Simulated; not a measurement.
# CH5ClSi: single points with varied inputs

Aim: run CH5ClSi under a spread of inputs, and see what each costs and gives.

Program: an electronic-structure code, Gaussian basis. Level of theory: the settings change from run to run. These are calculated values, not measurements.

### 1 The relaxed structure

An earlier PBE0-D4 in a triple-zeta def2 set relaxation fixed the geometry.

SMILES `C[SiH2]Cl`, 8 atoms, charge 0, spin multiplicity 1.

Atoms are counted from 1 here; the program's logs count them from 0.

Bond lengths: C1–Si2 1.857 Å, C1–H4 1.094 Å, C1–H5 1.092 Å, C1–H6 1.092 Å, Si2–Cl3 2.062 Å, Si2–H7 1.483 Å, Si2–H8 1.483 Å. Angles: Si2–C1–H4 110.0°, Si2–C1–H5 110.8°, Si2–C1–H6 110.8°, H4–C1–H5 108.4°, H4–C1–H6 108.4°, H5–C1–H6 108.5°, C1–Si2–Cl3 109.6°, C1–Si2–H7 111.5°, C1–Si2–H8 111.6°, Cl3–Si2–H7 107.2°, Cl3–Si2–H8 107.2°, H7–Si2–H8 109.5°.

### 2 SVWN5/x2c-TZVPPall

Options: charge -1, multiplicity 2, restricted open-shell orbitals, finite nuclei.

Contents of in.yaml:

```yaml
crystal:
  periodic: [false, false, false]
  atoms:
    - {symbol: C, position_ang: [-0.612048, 0.785387, -0.172981]}
    - {symbol: Si, position_ang: [0.439656, -0.728789, 0.049345]}
    - {symbol: Cl, position_ang: [1.888048, -0.363915, 1.471107]}
    - {symbol: H, position_ang: [-1.381260, 0.598876, -0.927632]}
    - {symbol: H, position_ang: [-0.006517, 1.632718, -0.500579]}
    - {symbol: H, position_ang: [-1.105778, 1.054797, 0.762754]}
    - {symbol: H, position_ang: [1.139105, -1.095528, -1.206346]}
    - {symbol: H, position_ang: [-0.361217, -1.883555, 0.524323]}
basis:
  gaussian: {orbitals: x2c-TZVPPall, nuclear_model: gaussian}
total_charge: -1
magnetization: {spin_polarized: false, initial_magnetization: 1}
hamiltonian: {xc: {name: SVWN5}}
output: {forces: true}
```

Run with:

```bash
$ dft run in.yaml --threads 2 --pin off --events-out ev --progress --plain --max-ram 32768MiB --backend cpu
```

Standard output:

```text
Functional definition: SVWN5
  name "SVWN5"
  cite "Dirac, Proc. Camb. Phil. Soc. 26, 376 (1930) doi:10.1017/S0305004100016108"
  cite "Slater, Phys. Rev. 81, 385 (1951) doi:10.1103/PhysRev.81.385"
  cite "Vosko, Wilk & Nusair, Can. J. Phys. 58, 1200 (1980) doi:10.1139/p80-159"
  exchange = slater_x
  correlation = vwn5_c
1074 factors; their error is unknown
mean field evaluation 1: about -21484.9288 eV, gradient 5.2e1 eV
mean field evaluation 2: about -21467.1272 eV, gradient 8.9e1 eV
mean field evaluation 4: about -21490.9511 eV, gradient 1.4e1 eV
mean field evaluation 8: about -21491.7935 eV, gradient 9.2e-1 eV
mean field evaluation 16: about -21491.7752 eV, gradient 2.1e-3 eV
mean field evaluation 32: about -21490.1938 eV, gradient 4.3e0 eV
mean field -21491.77520346 eV, -789.8081710788 hartree, gradient 2.8e-6 eV, S^2 0.750000; 5 other end points of the search recorded, 0 dependent functions left out
the calculation of the forces begins
reference -21491.77523976 eV, -789.8081724129 hartree; 22, 21 occupied and 163, 164 virtual orbitals, 1074 factors
Total energy: -21491.77523976 eV, -789.8081724129 hartree
Relativity: scalar
Atom 0 at    -0.612048     0.785387    -0.172981 Å, force     0.265221    -0.248055     0.116405 eV/Å
Atom 1 at     0.439656    -0.728789     0.049345 Å, force    -1.283902    -1.281911    -1.696259 eV/Å
Atom 2 at     1.888048    -0.363915     1.471107 Å, force     1.143235     0.923073     1.411507 eV/Å
Atom 3 at    -1.381260     0.598876    -0.927632 Å, force     0.060806    -0.151951    -0.015877 eV/Å
Atom 4 at    -0.006517     1.632718    -0.500579 Å, force     0.411494     0.726328    -0.297223 eV/Å
Atom 5 at    -1.105778     1.054797     0.762754 Å, force    -0.461171     0.265624     0.705441 eV/Å
Atom 6 at     1.139105    -1.095528    -1.206346 Å, force     0.071045    -0.043542    -0.272177 eV/Å
Atom 7 at    -0.361217    -1.883555     0.524323 Å, force    -0.206728    -0.189565     0.048183 eV/Å
Dipole moment:     0.354177     0.123219     0.363294 e Å
```

It took 7.5 s on 2 threads, shared host; peak memory 0.48 GiB.

Largest force 2.484 eV/Å.

### 3 RPA/6-31G*

Options: correlated electrons set to outside_noble_gas.

Changes to in.yaml since step 2:

```diff
@@ -12,6 +12,4 @@
 basis:
-  gaussian: {orbitals: x2c-TZVPPall, nuclear_model: gaussian}
-total_charge: -1
-magnetization: {spin_polarized: false, initial_magnetization: 1}
-hamiltonian: {xc: {name: SVWN5}}
-output: {forces: true}
+  gaussian: {orbitals: "6-31G*"}
+hamiltonian: {xc: {name: HF}}
+correlation: {method: rpa, electrons: outside_noble_gas}
```

Launched as before.

Standard output:

```text
Functional definition: HF
  name "HF"
  cite "Fock, Z. Phys. 61, 126 (1930) doi:10.1007/BF01340294"
  parent pbe
  exchange = exact_x
  correlation = 0
631 factors; integrals over basis functions are off by at most 6.7e-4 eV
mean field evaluation 1: about -21474.7545 eV, gradient 2.1e1 eV
mean field evaluation 2: about -21474.7956 eV, gradient 2.1e1 eV
mean field evaluation 4: about -21476.1265 eV, gradient 1.9e0 eV
mean field evaluation 8: about -21476.1421 eV, gradient 2.5e-4 eV
mean field -21476.14209714 eV, -789.2336650180 hartree, gradient 7.0e-7 eV, S^2 0.000000; 0 other end points of the search recorded, 0 dependent functions left out
11 core orbitals not correlated: weight in the atoms' cores, before any rotation towards them, 1.000 or more for the frozen orbitals, at most 0.000 for the correlated occupied ones
reference -21476.14209714 eV, -789.2336650180 hartree; 10, 10 occupied and 42, 42 virtual orbitals, 631 factors
Total energy: -21487.23836344 eV, -789.6414452832 hartree
```

It took 0.81 s on 2 threads, shared host.

### 4 wB97M-V/cc-pVDZ

Set apart from the defaults: coordinates scaled by 1.25.

Contents of in.yaml:

```yaml
crystal:
  periodic: [false, false, false]
  atoms:
    - {symbol: C, position_ang: [-0.765060, 0.981734, -0.216226]}
    - {symbol: Si, position_ang: [0.549570, -0.910986, 0.061682]}
    - {symbol: Cl, position_ang: [2.360060, -0.454894, 1.838883]}
    - {symbol: H, position_ang: [-1.726574, 0.748594, -1.159540]}
    - {symbol: H, position_ang: [-0.008146, 2.040898, -0.625724]}
    - {symbol: H, position_ang: [-1.382222, 1.318496, 0.953442]}
    - {symbol: H, position_ang: [1.423881, -1.369410, -1.507932]}
    - {symbol: H, position_ang: [-0.451521, -2.354443, 0.655403]}
basis:
  gaussian: {orbitals: cc-pVDZ}
hamiltonian: {xc: {name: wB97M-V}}
output: {forces: true}
```

The command is unchanged.

Standard output:

```text
Functional definition: wB97M-V
  name "wB97M-V"
  cite "Mardirossian & Head-Gordon, J. Chem. Phys. 144, 214110 (2016) doi:10.1063/1.4952647"
  cite "Becke, J. Chem. Phys. 107, 8554 (1997) doi:10.1063/1.475007"
  cite "Vydrov & Van Voorhis, J. Chem. Phys. 133, 244103 (2010) doi:10.1063/1.3521275"
  # Of w^i u^j: cxij and so on, Table III.
  parameter omega = 0.3/bohr
  parameter cx = 0.15
  parameter cx01 = 1.007
  parameter cx10 = 0.259
  parameter css00 = 0.443
  parameter css04 = -1.437
  parameter css10 = -4.535
  parameter css20 = -3.390
  parameter css43 = 4.278
  parameter cos00 = 1.000
  parameter cos10 = 1.358
  parameter cos20 = 2.924
  parameter cos21 = -8.812
  parameter cos60 = -1.390
  parameter cos61 = 9.142
  parameter b = 6.0
  parameter c = 0.01
  gx(w, u) = 1 - cx + cx01*u + cx10*w
  gss(w, u) = css00 + css04*u^4 + css10*w + css20*w^2 + css43*w^4*u^3
  gos(w, u) = cos00 + cos10*w + (cos20 + cos21*u)*w^2 + (cos60 + cos61*u)*w^6
  exchange = spin_sum(e_x_unif_sr(omega)*gx(b97_w, b97_u_x)) + cx*exact_x_sr(omega) + exact_x_lr(omega)
  correlation = spin_sum(e_c_pw_mod_same_spin*gss(b97_w, b97_u_same))
      + integral(e_c_pw_mod_opposite_spin*gos(b97_w_opposite, b97_u_opposite)) + vv10(b, c)
732 factors; integrals over basis functions are off by at most 1.2e-3 eV
243 factors; integrals over basis functions are off by at most 1.3e-5 eV
mean field evaluation 1: about -21510.2511 eV, gradient 2.3e1 eV
mean field evaluation 2: about -21510.6872 eV, gradient 2.2e1 eV
mean field evaluation 4: about -21512.0751 eV, gradient 1.1e0 eV
mean field evaluation 8: about -21512.1244 eV, gradient 1.9e-2 eV
mean field evaluation 16: about -21512.1244 eV, gradient 7.1e-5 eV
mean field -21512.12438648 eV, -790.5559897617 hartree, gradient 7.1e-5 eV, S^2 0.000000; 0 other end points of the search recorded, 0 dependent functions left out
the calculation of the forces begins
reference -21512.12442910 eV, -790.5559913277 hartree; 21, 21 occupied and 54, 54 virtual orbitals, 732 factors
Total energy: -21512.12442910 eV, -790.5559913277 hartree
Atom 0 at    -0.765060     0.981734    -0.216226 Å, force    -0.796960     1.315528    -0.092493 eV/Å
Atom 1 at     0.549570    -0.910986     0.061682 Å, force    -0.136015     0.057129    -0.091925 eV/Å
Atom 2 at     2.360060    -0.454894     1.838883 Å, force    -2.331666    -0.559332    -2.276013 eV/Å
Atom 3 at    -1.726574     0.748594    -1.159540 Å, force     3.212069     0.619185     3.078302 eV/Å
Atom 4 at    -0.008146     2.040898    -0.625724 Å, force    -2.420328    -3.591891     1.370560 eV/Å
Atom 5 at    -1.382222     1.318496     0.953442 Å, force     2.110651    -1.209868    -3.836548 eV/Å
Atom 6 at     1.423881    -1.369410    -1.507932 Å, force    -1.432835     0.836918     2.785843 eV/Å
Atom 7 at    -0.451521    -2.354443     0.655403 Å, force     1.795083     2.532331    -0.937726 eV/Å
Dipole moment:    -0.605184     0.035740    -0.508382 e Å
```

Wall time 5.5 s (2 threads, shared host).

Largest force 4.543 eV/Å, dipole 3.80 D.

### 5 MP2/cc-pVTZ-DK

Contents of in.yaml:

```yaml
crystal:
  periodic: [false, false, false]
  atoms:
    - {symbol: C, position_ang: [-0.612048, 0.785387, -0.172981]}
    - {symbol: Si, position_ang: [0.439656, -0.728789, 0.049345]}
    - {symbol: Cl, position_ang: [1.888048, -0.363915, 1.471107]}
    - {symbol: H, position_ang: [-1.381260, 0.598876, -0.927632]}
    - {symbol: H, position_ang: [-0.006517, 1.632718, -0.500579]}
    - {symbol: H, position_ang: [-1.105778, 1.054797, 0.762754]}
    - {symbol: H, position_ang: [1.139105, -1.095528, -1.206346]}
    - {symbol: H, position_ang: [-0.361217, -1.883555, 0.524323]}
basis:
  gaussian: {orbitals: cc-pVTZ-DK}
hamiltonian: {xc: {name: HF}}
correlation: {method: mp2}
```

Launched as before.

Standard output:

```text
Functional definition: HF
  name "HF"
  cite "Fock, Z. Phys. 61, 126 (1930) doi:10.1007/BF01340294"
  parent pbe
  exchange = exact_x
  correlation = 0
946 factors; integrals over basis functions are off by at most 9.4e-4 eV
mean field evaluation 1: about -21531.6637 eV, gradient 2.5e1 eV
mean field evaluation 2: about -21531.8314 eV, gradient 2.5e1 eV
mean field evaluation 4: about -21533.6462 eV, gradient 2.3e0 eV
mean field evaluation 8: about -21533.6725 eV, gradient 1.2e-1 eV
mean field -21533.67252032 eV, -791.3478690741 hartree, gradient 1.7e-6 eV, S^2 0.000000; 0 other end points of the search recorded, 0 dependent functions left out
11 core orbitals not correlated: weight in the atoms' cores, before any rotation towards them, 1.000 or more for the frozen orbitals, at most 0.000 for the correlated occupied ones
reference -21533.67252032 eV, -791.3478690741 hartree; 10, 10 occupied and 147, 147 virtual orbitals, 946 factors
second order -13.47958118 eV of doubles, -0.00000000 eV of singles
Total energy: -21547.15210149 eV, -791.8432345457 hartree
Relativity: scalar
```

Run time: 3.2 s. Hardware: 2 threads, shared host.

### 6 revPBE0/ANO-RCC-VTZP

Set apart from the defaults: D3(BJ) with three-body dispersion, high accuracy.

Changes to in.yaml since step 5:

```diff
@@ -12,4 +12,5 @@
 basis:
-  gaussian: {orbitals: cc-pVTZ-DK}
-hamiltonian: {xc: {name: HF}}
-correlation: {method: mp2}
+  gaussian: {orbitals: ANO-RCC-VTZP}
+hamiltonian: {xc: {name: revPBE0}, dispersion: d3bjatm}
+accuracy: high
+output: {forces: true}
```

Same command.

Standard output:

```text
Functional definition: revPBE0
  name "revPBE0"
  cite "Zhang & Yang, Phys. Rev. Lett. 80, 890 (1998) doi:10.1103/PhysRevLett.80.890"
  cite "Adamo & Barone, J. Chem. Phys. 110, 6158 (1999) doi:10.1063/1.478522"
  cite "Perdew, Burke & Ernzerhof, Phys. Rev. Lett. 77, 3865 (1996) doi:10.1103/PhysRevLett.77.3865"
  parameter a = 0.25
  parameter kappa = 1.245
  parameter beta = 0.06672455060314922
  exchange = (1 - a)*pbe_x(kappa = kappa, mu = beta*pi^2/3) + a*exact_x
  correlation = pbe_c(beta = beta)
3120 factors; integrals over basis functions are off by at most 3.6e-9 eV
mean field evaluation 1: about -21568.7808 eV, gradient 4.7e1 eV
mean field evaluation 2: about -21567.2519 eV, gradient 4.9e1 eV
mean field evaluation 4: about -21573.6375 eV, gradient 1.5e0 eV
mean field evaluation 8: about -21573.7519 eV, gradient 2.3e-1 eV
mean field evaluation 16: about -21573.7520 eV, gradient 1.2e-5 eV
mean field -21573.75199870 eV, -792.8207627378 hartree, gradient 9.5e-8 eV, S^2 0.000000; 0 other end points of the search recorded, 0 dependent functions left out
the calculation of the forces begins
reference -21573.75200384 eV, -792.8207629269 hartree; 21, 21 occupied and 147, 147 virtual orbitals, 3120 factors
Total energy: -21574.09445407 eV, -792.8333477405 hartree
Relativity: scalar
Atom 0 at    -0.612048     0.785387    -0.172981 Å, force    -0.073973     0.109131    -0.014515 eV/Å
Atom 1 at     0.439656    -0.728789     0.049345 Å, force    -0.061806    -0.114081    -0.105538 eV/Å
Atom 2 at     1.888048    -0.363915     1.471107 Å, force     0.109284     0.030546     0.108838 eV/Å
Atom 3 at    -1.381260     0.598876    -0.927632 Å, force     0.014299     0.001201     0.013271 eV/Å
Atom 4 at    -0.006517     1.632718    -0.500579 Å, force    -0.007306    -0.018035     0.007626 eV/Å
Atom 5 at    -1.105778     1.054797     0.762754 Å, force     0.012663    -0.007477    -0.014853 eV/Å
Atom 6 at     1.139105    -1.095528    -1.206346 Å, force     0.007136     0.001330    -0.001565 eV/Å
Atom 7 at    -0.361217    -1.883555     0.524323 Å, force    -0.000297    -0.002616     0.006736 eV/Å
Dipole moment:    -0.309317     0.100126    -0.222572 e Å
```

It took 2.5 min on 2 threads, shared host; peak memory 0.96 GiB.

Largest force 0.167 eV/Å, dipole 1.89 D.

(Continued in part 2 of 2.)
